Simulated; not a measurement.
ZnGa2Se4 (I-4, No. 82; cell taken from a computed entry), treated with r²SCAN (PAW).

Settings: plane-wave cutoff 560 eV, 10×10×10 k mesh, Fermi–Dirac smearing 0.01 eV, scalar-relativistic PAW data made under PBE.

Cell (relaxed with PBEsol):

```
CELL_PARAMETERS angstrom
     -2.75345     2.75345     5.42868
      2.75345    -2.75345     5.42868
      2.75345     2.75345    -5.42868
ATOMIC_POSITIONS crystal
  Zn 0.50000 0.50000 0.00000
  Ga 0.25000 0.75000 0.50000
  Ga 0.00000 0.00000 0.00000
  Se 0.63424 0.12943 0.03249
  Se 0.87057 0.90306 0.50481
  Se 0.09694 0.60176 0.96751
  Se 0.39824 0.36576 0.49519
```

**Question.** Estimate the band gap that the calculation returns.

**Answer.** 
* **band gap**: 2.07 eV (direct)

Measured, for comparison: band gap 2.2 eV (temperature not stated, the source names no phase, no zero-point or thermal correction; as tabulated in Kim et al. (2020), doi:10.1038/s41597-020-00723-8).

Note: cell and atoms aren't relaxed at this level (largest force component 0.15 eV/Å, pressure 0.8 GPa); this cell isn't known to be the ambient phase, and symmetry holds it in the calculation.

Spin–orbit coupling is not included.

The computed numbers hold no vibrational or temperature effects.

The result took roughly 8 core-minutes.
